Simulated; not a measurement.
## Computed properties of Fe$_{3}$Pt

Fe3Pt:
```
Fe3Pt
1.0
    3.74540     0.00000     0.00000
    0.00000     3.74540     0.00000
    0.00000     0.00000     3.74540
Fe Pt
3 1
Direct
  0.00000   0.50000   0.50000
  0.50000   0.00000   0.50000
  0.50000   0.50000   0.00000
  0.00000   0.00000   0.00000
```
The run is spin-polarised; directions of the spins, atom by atom: ↑ ↑ ↑ ↑.

Space group Pm-3m (No. 221), Cu3Au type; conventional cell a = 3.7454 Å, b = 3.7454 Å, c = 3.7454 Å, α = 90.00°, β = 90.00°, γ = 90.00°.

Method: r²SCAN in a plane-wave PAW code. Structure relaxed to zero pressure with the same functional. Other levels are named where they apply.

Cell and energy:

```json
{
 "volume_per_atom": "13.14 Å³",
 "density": "11.46 g/cm³",
 "Formation energy from the elements (no fitted shifts)": "-0.16 eV/atom"
}
```

Electronic structure:

```json
{
 "electronic_character": "metallic (no gap)",
 "Density of states at the Fermi level": "0.93 states/eV per atom (mean over ±0.08 eV)"
}
```

Magnetism:

```json
{
 "magnetic_order": "ferromagnetic",
 "net_moment": "2.34 μB per atom"
}
```

Mechanics:

```json
{
 "Bulk modulus (Birch–Murnaghan fit)": "188 GPa",
 "Pressure derivative B′": "4.2"
}
```

Charges:

```json
{
 "bader_charges": "Fe +0.44, Pt -1.32 e"
}
```

Measured values beside these (the calculation is for a static lattice, so differences also hold thermal and zero-point effects unless the basis says static lattice):

| quantity | measured | r²SCAN | basis and source |
|---|---|---|---|
| ΔH_f (eV/atom) | -0.10 | -0.16 | room temperature; 298 K; as given in Amanda Wang, Ryan Kingsbury, Matthew McDermott et al., Scientific Reports (2021), doi:10.1038/s41598-021-94550-5 |

The workflow started from an entry of the Crystallography Open Database (COD), which files this formula under 2 space groups. Its standing as an ambient phase is unchecked. The r²SCAN relaxation kept the symmetry of its start; whether a distortion lowers the energy is not shown. Magnetic state: ferromagnetic, chosen from 4 collinear starts compared on coarse meshes (ties went to the first, and starts can fall back to one state), not a proven ground state. Other orbital occupations within this spin state were not tried. For itinerant 3d metals, meta-GGAs of the SCAN family and hybrids are commonly reported to give too large moments. The references are the lowest solids computed at this level, not always the standard phases. Spin–orbit coupling is left out wherever it is not named.

Potentials: the later of the program's two PAW sets.
